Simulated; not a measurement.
# AlNH (quartet): PBE, r2SCAN, PBE0, B3LYP over a scan of the scale of all distances, 6-31G

Aim: run AlNH (quartet) with these functionals over a scan of the scale of all distances, and hold them against the top wave-function level at the same points.

Program: an electronic-structure code, Gaussian basis. Level of theory: 6-31G, all electrons in the functionals. These are calculated values, not measurements.

Plan: PBE, r2SCAN, PBE0, B3LYP, at 0.870; 1.000; 1.103; 1.295; 1.494; 1.730; 2.023; 2.397.

19 further runs of the same task are left out: 3 for a known fault of the program, 11 that didn't finish, 5 set aside as unsound or not needed.

**1. What is computed**

The geometry derives from a PBE0/def2-TZVP stationary point (not a proven minimum). All distances are scaled together.

3 atoms, charge 0, spin multiplicity 4.

Atoms are counted from 1 here; the program's logs count them from 0.

Bond lengths: Al1–N2 1.909 Å, N2–H3 1.029 Å. Angles: Al1–N2–H3 108.4°.

No dispersion term is added. B3LYP takes the VWN-RPA correlation.

The geometry shown and the zero of energy belong to the point 1.000. The yardstick, FCI, and other wave-function levels (R restricted, U unrestricted, valence and pair active spaces) come from earlier runs.

**2. PBE, 0.870**

The input, in.yaml:

```yaml
crystal:
  periodic: [false, false, false]
  atoms:
    - {symbol: Al, position_ang: [0.000000, -0.027742, 0.600254]}
    - {symbol: N, position_ang: [0.000000, 0.105160, -1.055225]}
    - {symbol: H, position_ang: [0.000000, -0.718728, -1.404414]}
basis:
  gaussian: {orbitals: 6-31G}
magnetization: {spin_polarized: true, initial_magnetization: 3}
hamiltonian: {xc: {name: PBE}}
output: {orbitals: {seedname: orbitals}}
```

Started as:

```console
$ dft run in.yaml --threads 1 --pin off --events-out ev --progress --plain --max-ram 2393MiB
```

The program printed, shortened:

```text
Functional definition: PBE
  name "PBE"
  cite "Perdew, Burke & Ernzerhof, Phys. Rev. Lett. 77, 3865 (1996) doi:10.1103/PhysRevLett.77.3865"
  parent pbe
[...]
303 factors; integrals over basis functions are off by at most 3.0e-4 eV
[...]
mean field -8090.10958207 eV, -297.3060434679 hartree, gradient 4.2e-6 eV, S^2 3.751525; 13 other end points of the search recorded, 0 dependent functions left out
reference -8090.10961729 eV, -297.3060447623 hartree; 12, 9 occupied and 12, 15 virtual orbitals, 303 factors
Total energy: -8090.10961729 eV, -297.3060447623 hartree
```

It took 2.9 s on 1 thread of Arm Neoverse V2, shared host.

From the report: ⟨S²⟩ of the determinant 3.752 (pure quartet: 3.75).

**3. PBE, 1.000**

The input, in.yaml:

```yaml
crystal:
  periodic: [false, false, false]
  atoms:
    - {symbol: Al, position_ang: [0.000000, -0.031887, 0.689947]}
    - {symbol: N, position_ang: [0.000000, 0.120874, -1.212902]}
    - {symbol: H, position_ang: [0.000000, -0.826124, -1.614269]}
basis:
  gaussian: {orbitals: 6-31G}
magnetization: {spin_polarized: true, initial_magnetization: 3}
hamiltonian: {xc: {name: PBE}}
output: {orbitals: {seedname: orbitals}}
```

Launched as before.

The program printed, shortened:

```text
Functional definition: PBE
  name "PBE"
  cite "Perdew, Burke & Ernzerhof, Phys. Rev. Lett. 77, 3865 (1996) doi:10.1103/PhysRevLett.77.3865"
  parent pbe
[...]
302 factors; integrals over basis functions are off by at most 2.8e-4 eV
[...]
mean field -8091.81193841 eV, -297.3686039093 hartree, gradient 2.6e-6 eV, S^2 3.753141; 8 other end points of the search recorded, 0 dependent functions left out
reference -8091.81197238 eV, -297.3686051577 hartree; 12, 9 occupied and 12, 15 virtual orbitals, 302 factors
Total energy: -8091.81197238 eV, -297.3686051577 hartree
```

Wall time 1.8 s (1 thread of Arm Neoverse V2, shared host).

From the report: ⟨S²⟩ of the determinant 3.753 (pure quartet: 3.75).

**4. PBE, 1.103**

The input, in.yaml:

```yaml
crystal:
  periodic: [false, false, false]
  atoms:
    - {symbol: Al, position_ang: [0.000000, -0.035171, 0.761012]}
    - {symbol: N, position_ang: [0.000000, 0.133324, -1.337831]}
    - {symbol: H, position_ang: [0.000000, -0.911215, -1.780538]}
basis:
  gaussian: {orbitals: 6-31G}
magnetization: {spin_polarized: true, initial_magnetization: 3}
hamiltonian: {xc: {name: PBE}}
output: {orbitals: {seedname: orbitals}}
```

Launched as before.

The program printed, shortened:

```text
Functional definition: PBE
  name "PBE"
  cite "Perdew, Burke & Ernzerhof, Phys. Rev. Lett. 77, 3865 (1996) doi:10.1103/PhysRevLett.77.3865"
  parent pbe
[...]
302 factors; integrals over basis functions are off by at most 2.6e-4 eV
[...]
mean field -8091.83411456 eV, -297.3694188677 hartree, gradient 6.0e-6 eV, S^2 3.756026; 10 other end points of the search recorded, 0 dependent functions left out
reference -8091.83414772 eV, -297.3694200864 hartree; 12, 9 occupied and 12, 15 virtual orbitals, 302 factors
Total energy: -8091.83414772 eV, -297.3694200864 hartree
```

Run time: 2.6 s. Hardware: 1 thread of Arm Neoverse V2, shared host.

From the report: ⟨S²⟩ of the determinant 3.756 (pure quartet: 3.75).

From 1.000: -0.022 eV.

**5. PBE, 1.295**

The input, in.yaml:

```yaml
crystal:
  periodic: [false, false, false]
  atoms:
    - {symbol: Al, position_ang: [0.000000, -0.041294, 0.893482]}
    - {symbol: N, position_ang: [0.000000, 0.156532, -1.570708]}
    - {symbol: H, position_ang: [0.000000, -1.069831, -2.090478]}
basis:
  gaussian: {orbitals: 6-31G}
magnetization: {spin_polarized: true, initial_magnetization: 3}
hamiltonian: {xc: {name: PBE}}
output: {orbitals: {seedname: orbitals}}
```

The command is unchanged.

The program printed, shortened:

```text
Functional definition: PBE
  name "PBE"
  cite "Perdew, Burke & Ernzerhof, Phys. Rev. Lett. 77, 3865 (1996) doi:10.1103/PhysRevLett.77.3865"
  parent pbe
[...]
302 factors; integrals over basis functions are off by at most 2.7e-4 eV
[...]
mean field -8090.93419374 eV, -297.3363473877 hartree, gradient 3.9e-6 eV, S^2 3.764709; 9 other end points of the search recorded, 0 dependent functions left out
reference -8090.93422642 eV, -297.3363485889 hartree; 12, 9 occupied and 12, 15 virtual orbitals, 302 factors
Total energy: -8090.93422642 eV, -297.3363485889 hartree
```

It took 3.3 s on 1 thread of Arm Neoverse V2, shared host.

From the report: ⟨S²⟩ of the determinant 3.765 (pure quartet: 3.75).

From 1.000: +0.878 eV.

**6. PBE, 1.494**

The input, in.yaml:

```yaml
crystal:
  periodic: [false, false, false]
  atoms:
    - {symbol: Al, position_ang: [0.000000, -0.047639, 1.030781]}
    - {symbol: N, position_ang: [0.000000, 0.180586, -1.812075]}
    - {symbol: H, position_ang: [0.000000, -1.234229, -2.411718]}
basis:
  gaussian: {orbitals: 6-31G}
magnetization: {spin_polarized: true, initial_magnetization: 3}
hamiltonian: {xc: {name: PBE}}
output: {orbitals: {seedname: orbitals}}
```

Launched as before.

The program printed, shortened:

```text
Functional definition: PBE
  name "PBE"
  cite "Perdew, Burke & Ernzerhof, Phys. Rev. Lett. 77, 3865 (1996) doi:10.1103/PhysRevLett.77.3865"
  parent pbe
[...]
302 factors; integrals over basis functions are off by at most 2.6e-4 eV
[...]
mean field -8089.87028432 eV, -297.2972494379 hartree, gradient 7.9e-6 eV, S^2 3.778587; 9 other end points of the search recorded, 0 dependent functions left out
reference -8089.87031724 eV, -297.2972506476 hartree; 12, 9 occupied and 12, 15 virtual orbitals, 302 factors
Total energy: -8089.87031724 eV, -297.2972506476 hartree
```

Run time: 5 s. Hardware: 1 thread of Arm Neoverse V2, shared host.

From the report: ⟨S²⟩ of the determinant 3.779 (pure quartet: 3.75).

From 1.000: +1.942 eV.

**7. PBE, 1.730**

The input, in.yaml:

```yaml
crystal:
  periodic: [false, false, false]
  atoms:
    - {symbol: Al, position_ang: [0.000000, -0.055165, 1.193609]}
    - {symbol: N, position_ang: [0.000000, 0.209112, -2.098320]}
    - {symbol: H, position_ang: [0.000000, -1.429195, -2.792685]}
basis:
  gaussian: {orbitals: 6-31G}
magnetization: {spin_polarized: true, initial_magnetization: 3}
hamiltonian: {xc: {name: PBE}}
output: {orbitals: {seedname: orbitals}}
```

Launched as before.

The program printed, shortened:

```text
Functional definition: PBE
  name "PBE"
  cite "Perdew, Burke & Ernzerhof, Phys. Rev. Lett. 77, 3865 (1996) doi:10.1103/PhysRevLett.77.3865"
  parent pbe
[...]
302 factors; integrals over basis functions are off by at most 2.5e-4 eV
[...]
mean field -8088.93051479 eV, -297.2627135444 hartree, gradient 5.9e-6 eV, S^2 3.803447; 12 other end points of the search recorded, 0 dependent functions left out
reference -8088.93054957 eV, -297.2627148225 hartree; 12, 9 occupied and 12, 15 virtual orbitals, 302 factors
Total energy: -8088.93054957 eV, -297.2627148225 hartree
```

Run time: 4.8 s. Hardware: 1 thread of Arm Neoverse V2, shared host.

From the report: ⟨S²⟩ of the determinant 3.803 (pure quartet: 3.75).

From 1.000: +2.881 eV.

**8. PBE, 2.023**

The input, in.yaml:

```yaml
crystal:
  periodic: [false, false, false]
  atoms:
    - {symbol: Al, position_ang: [0.000000, -0.064508, 1.395763]}
    - {symbol: N, position_ang: [0.000000, 0.244528, -2.453700]}
    - {symbol: H, position_ang: [0.000000, -1.671249, -3.265666]}
basis:
  gaussian: {orbitals: 6-31G}
magnetization: {spin_polarized: true, initial_magnetization: 3}
hamiltonian: {xc: {name: PBE}}
output: {orbitals: {seedname: orbitals}}
```

Launched as before.

The program printed, shortened:

```text
Functional definition: PBE
  name "PBE"
  cite "Perdew, Burke & Ernzerhof, Phys. Rev. Lett. 77, 3865 (1996) doi:10.1103/PhysRevLett.77.3865"
  parent pbe
[...]
302 factors; integrals over basis functions are off by at most 2.2e-4 eV
[...]
mean field -8088.17280499 eV, -297.2348682228 hartree, gradient 1.6e-6 eV, S^2 4.180181; 14 other end points of the search recorded, 0 dependent functions left out
reference -8088.17284130 eV, -297.2348695573 hartree; 12, 9 occupied and 12, 15 virtual orbitals, 302 factors
Total energy: -8088.17284130 eV, -297.2348695573 hartree
```

Run time: 9.5 s. Hardware: 1 thread of Arm Neoverse V2, shared host.

From the report: ⟨S²⟩ of the determinant 4.180 (pure quartet: 3.75).

From 1.000: +3.639 eV.

**9. PBE, 2.397**

The input, in.yaml:

```yaml
crystal:
  periodic: [false, false, false]
  atoms:
    - {symbol: Al, position_ang: [0.000000, -0.076433, 1.653803]}
    - {symbol: N, position_ang: [0.000000, 0.289735, -2.907326]}
    - {symbol: H, position_ang: [0.000000, -1.980219, -3.869402]}
basis:
  gaussian: {orbitals: 6-31G}
magnetization: {spin_polarized: true, initial_magnetization: 3}
hamiltonian: {xc: {name: PBE}}
output: {orbitals: {seedname: orbitals}}
```

Launched as before.

The program printed, shortened:

```text
Functional definition: PBE
  name "PBE"
  cite "Perdew, Burke & Ernzerhof, Phys. Rev. Lett. 77, 3865 (1996) doi:10.1103/PhysRevLett.77.3865"
  parent pbe
[...]
304 factors; integrals over basis functions are off by at most 3.1e-4 eV
[...]
mean field -8087.79338690 eV, -297.2209248654 hartree, gradient 1.2e-6 eV, S^2 4.619999; 11 other end points of the search recorded, 0 dependent functions left out
reference -8087.79342678 eV, -297.2209263309 hartree; 12, 9 occupied and 12, 15 virtual orbitals, 304 factors
Total energy: -8087.79342678 eV, -297.2209263309 hartree
```

Run time: 8.5 s. Hardware: 1 thread of Arm Neoverse V2, shared host.

From the report: ⟨S²⟩ of the determinant 4.620 (pure quartet: 3.75). The determinant is far from a pure spin state, so its energy mixes those of several spin states (harmless only where they are near-degenerate, as at dissociation).

From 1.000: +4.019 eV.

**10. r2SCAN, 0.870**

The input, in.yaml:

```yaml
crystal:
  periodic: [false, false, false]
  atoms:
    - {symbol: Al, position_ang: [0.000000, -0.027742, 0.600254]}
    - {symbol: N, position_ang: [0.000000, 0.105160, -1.055225]}
    - {symbol: H, position_ang: [0.000000, -0.718728, -1.404414]}
basis:
  gaussian: {orbitals: 6-31G}
magnetization: {spin_polarized: true, initial_magnetization: 3}
hamiltonian: {xc: {name: r2SCAN}}
```

The command is unchanged.

The program printed, shortened:

```text
Functional definition: r2SCAN
  name "r2SCAN"
  cite "Furness, Kaplan, Ning, Perdew & Sun, J. Phys. Chem. Lett. 11, 8208 (2020) doi:10.1021/acs.jpclett.0c02405"
  cite "Furness, Kaplan, Ning, Perdew & Sun, J. Phys. Chem. Lett. 11, 9248 (2020) doi:10.1021/acs.jpclett.0c03077"
  parent r2scan
[...]
303 factors; integrals over basis functions are off by at most 3.0e-4 eV
[...]
mean field -8094.19766287 eV, -297.4562776661 hartree, gradient 9.6e-6 eV, S^2 3.753623; 15 other end points of the search recorded, 0 dependent functions left out
reference -8094.19767735 eV, -297.4562781985 hartree; 12, 9 occupied and 12, 15 virtual orbitals, 303 factors
Total energy: -8094.19767735 eV, -297.4562781985 hartree
```

Wall time 7.5 s (1 thread of Arm Neoverse V2, shared host).

From the report: ⟨S²⟩ of the determinant 3.754 (pure quartet: 3.75).

**11. r2SCAN, 1.000**

The input, in.yaml:

```yaml
crystal:
  periodic: [false, false, false]
  atoms:
    - {symbol: Al, position_ang: [0.000000, -0.031887, 0.689947]}
    - {symbol: N, position_ang: [0.000000, 0.120874, -1.212902]}
    - {symbol: H, position_ang: [0.000000, -0.826124, -1.614269]}
basis:
  gaussian: {orbitals: 6-31G}
magnetization: {spin_polarized: true, initial_magnetization: 3}
hamiltonian: {xc: {name: r2SCAN}}
```

Same command.

The program printed, shortened:

```text
Functional definition: r2SCAN
  name "r2SCAN"
  cite "Furness, Kaplan, Ning, Perdew & Sun, J. Phys. Chem. Lett. 11, 8208 (2020) doi:10.1021/acs.jpclett.0c02405"
  cite "Furness, Kaplan, Ning, Perdew & Sun, J. Phys. Chem. Lett. 11, 9248 (2020) doi:10.1021/acs.jpclett.0c03077"
  parent r2scan
[...]
302 factors; integrals over basis functions are off by at most 2.8e-4 eV
[...]
mean field -8095.78082170 eV, -297.5144576801 hartree, gradient 6.2e-6 eV, S^2 3.757140; 5 other end points of the search recorded, 0 dependent functions left out
reference -8095.78083551 eV, -297.5144581876 hartree; 12, 9 occupied and 12, 15 virtual orbitals, 302 factors
Total energy: -8095.78083551 eV, -297.5144581876 hartree
```

Wall time 4.3 s (1 thread of Arm Neoverse V2, shared host).

From the report: ⟨S²⟩ of the determinant 3.757 (pure quartet: 3.75).

**12. r2SCAN, 1.103**

The input, in.yaml:

```yaml
crystal:
  periodic: [false, false, false]
  atoms:
    - {symbol: Al, position_ang: [0.000000, -0.035171, 0.761012]}
    - {symbol: N, position_ang: [0.000000, 0.133324, -1.337831]}
    - {symbol: H, position_ang: [0.000000, -0.911215, -1.780538]}
basis:
  gaussian: {orbitals: 6-31G}
magnetization: {spin_polarized: true, initial_magnetization: 3}
hamiltonian: {xc: {name: r2SCAN}}
```

The command is unchanged.

The program printed, shortened:

```text
Functional definition: r2SCAN
  name "r2SCAN"
  cite "Furness, Kaplan, Ning, Perdew & Sun, J. Phys. Chem. Lett. 11, 8208 (2020) doi:10.1021/acs.jpclett.0c02405"
  cite "Furness, Kaplan, Ning, Perdew & Sun, J. Phys. Chem. Lett. 11, 9248 (2020) doi:10.1021/acs.jpclett.0c03077"
  parent r2scan
[...]
302 factors; integrals over basis functions are off by at most 2.6e-4 eV
[...]
mean field -8095.72672034 eV, -297.5124694920 hartree, gradient 7.4e-6 eV, S^2 3.764476; 6 other end points of the search recorded, 0 dependent functions left out
reference -8095.72673400 eV, -297.5124699938 hartree; 12, 9 occupied and 12, 15 virtual orbitals, 302 factors
Total energy: -8095.72673400 eV, -297.5124699938 hartree
```

Wall time 4.4 s (1 thread of Arm Neoverse V2, shared host).

From the report: ⟨S²⟩ of the determinant 3.764 (pure quartet: 3.75).

From 1.000: +0.054 eV.

**13. r2SCAN, 1.295**

The input, in.yaml:

```yaml
crystal:
  periodic: [false, false, false]
  atoms:
    - {symbol: Al, position_ang: [0.000000, -0.041294, 0.893482]}
    - {symbol: N, position_ang: [0.000000, 0.156532, -1.570708]}
    - {symbol: H, position_ang: [0.000000, -1.069831, -2.090478]}
basis:
  gaussian: {orbitals: 6-31G}
magnetization: {spin_polarized: true, initial_magnetization: 3}
hamiltonian: {xc: {name: r2SCAN}}
output: {forces: true}
```

Same command.

The program printed:

```text
Functional definition: r2SCAN
  name "r2SCAN"
  cite "Furness, Kaplan, Ning, Perdew & Sun, J. Phys. Chem. Lett. 11, 8208 (2020) doi:10.1021/acs.jpclett.0c02405"
  cite "Furness, Kaplan, Ning, Perdew & Sun, J. Phys. Chem. Lett. 11, 9248 (2020) doi:10.1021/acs.jpclett.0c03077"
  parent r2scan
  parameter k0 = 0.174
  parameter k1 = 0.065
  parameter a1 = 4.9479
  exchange = r2scan_x(k0 = k0, k1 = k1, a1 = a1)
  correlation = r2scan_c
302 factors; integrals over basis functions are off by at most 2.7e-4 eV
mean field evaluation 1: about -8092.0618 eV, gradient 2.1e1 eV
mean field evaluation 2: about -8056.2384 eV, gradient 6.4e1 eV
mean field evaluation 4: about -8094.3914 eV, gradient 5.7e0 eV
mean field evaluation 8: about -8094.7497 eV, gradient 1.7e-1 eV
mean field evaluation 16: about -8094.7503 eV, gradient 9.5e-5 eV
mean field evaluation 32: about -8093.7463 eV, gradient 1.7e0 eV
mean field evaluation 64: about -8094.7478 eV, gradient 3.8e-1 eV
mean field -8094.75031045 eV, -297.4765870904 hartree, gradient 2.0e-8 eV, S^2 3.788078; 5 other end points of the search recorded, 0 dependent functions left out
the calculation of the forces begins
reference -8094.75032384 eV, -297.4765875824 hartree; 12, 9 occupied and 12, 15 virtual orbitals, 302 factors
Total energy: -8094.75032384 eV, -297.4765875824 hartree
Atom 0 at     0.000000    -0.041294     0.893482 Å, force     0.000000     0.010280    -0.819693 eV/Å
Atom 1 at     0.000000     0.156532    -1.570708 Å, force    -0.000000    -3.729796    -0.868320 eV/Å
Atom 2 at     0.000000    -1.069831    -2.090478 Å, force    -0.000000     3.719516     1.688013 eV/Å
Dipole moment:    -0.000000    -0.202958    -0.022856 e Å
```

Run time: 7.5 s. Hardware: 1 thread of Arm Neoverse V2, shared host.

From the report: ⟨S²⟩ of the determinant 3.788 (pure quartet: 3.75).

From 1.000: +1.031 eV.

**14. r2SCAN, 1.494**

The input, in.yaml:

```yaml
crystal:
  periodic: [false, false, false]
  atoms:
    - {symbol: Al, position_ang: [0.000000, -0.047639, 1.030781]}
    - {symbol: N, position_ang: [0.000000, 0.180586, -1.812075]}
    - {symbol: H, position_ang: [0.000000, -1.234229, -2.411718]}
basis:
  gaussian: {orbitals: 6-31G}
magnetization: {spin_polarized: true, initial_magnetization: 3}
hamiltonian: {xc: {name: r2SCAN}}
```

Same command.

The program printed, shortened:

```text
Functional definition: r2SCAN
  name "r2SCAN"
  cite "Furness, Kaplan, Ning, Perdew & Sun, J. Phys. Chem. Lett. 11, 8208 (2020) doi:10.1021/acs.jpclett.0c02405"
  cite "Furness, Kaplan, Ning, Perdew & Sun, J. Phys. Chem. Lett. 11, 9248 (2020) doi:10.1021/acs.jpclett.0c03077"
  parent r2scan
[...]
302 factors; integrals over basis functions are off by at most 2.6e-4 eV
[...]
mean field -8093.69168469 eV, -297.4376833112 hartree, gradient 6.8e-6 eV, S^2 3.859139; 8 other end points of the search recorded, 0 dependent functions left out
reference -8093.69169782 eV, -297.4376837936 hartree; 12, 9 occupied and 12, 15 virtual orbitals, 302 factors
Total energy: -8093.69169782 eV, -297.4376837936 hartree
```

Run time: 7.5 s. Hardware: 1 thread of Arm Neoverse V2, shared host.

From the report: ⟨S²⟩ of the determinant 3.859 (pure quartet: 3.75).

From 1.000: +2.089 eV.

**15. r2SCAN, 1.730**

The input, in.yaml:

```yaml
crystal:
  periodic: [false, false, false]
  atoms:
    - {symbol: Al, position_ang: [0.000000, -0.055165, 1.193609]}
    - {symbol: N, position_ang: [0.000000, 0.209112, -2.098320]}
    - {symbol: H, position_ang: [0.000000, -1.429195, -2.792685]}
basis:
  gaussian: {orbitals: 6-31G}
magnetization: {spin_polarized: true, initial_magnetization: 3}
hamiltonian: {xc: {name: r2SCAN}}
```

Launched as before.

The program printed, shortened:

```text
Functional definition: r2SCAN
  name "r2SCAN"
  cite "Furness, Kaplan, Ning, Perdew & Sun, J. Phys. Chem. Lett. 11, 8208 (2020) doi:10.1021/acs.jpclett.0c02405"
  cite "Furness, Kaplan, Ning, Perdew & Sun, J. Phys. Chem. Lett. 11, 9248 (2020) doi:10.1021/acs.jpclett.0c03077"
  parent r2scan
[...]
302 factors; integrals over basis functions are off by at most 2.5e-4 eV
[...]
mean field -8092.84303103 eV, -297.4064958642 hartree, gradient 6.0e-6 eV, S^2 4.143873; 8 other end points of the search recorded, 0 dependent functions left out
reference -8092.84304451 eV, -297.4064963598 hartree; 12, 9 occupied and 12, 15 virtual orbitals, 302 factors
Total energy: -8092.84304451 eV, -297.4064963598 hartree
```

Run time: 8.5 s. Hardware: 1 thread of Arm Neoverse V2, shared host.

From the report: ⟨S²⟩ of the determinant 4.144 (pure quartet: 3.75).

From 1.000: +2.938 eV.

[end of part 1 of 3]
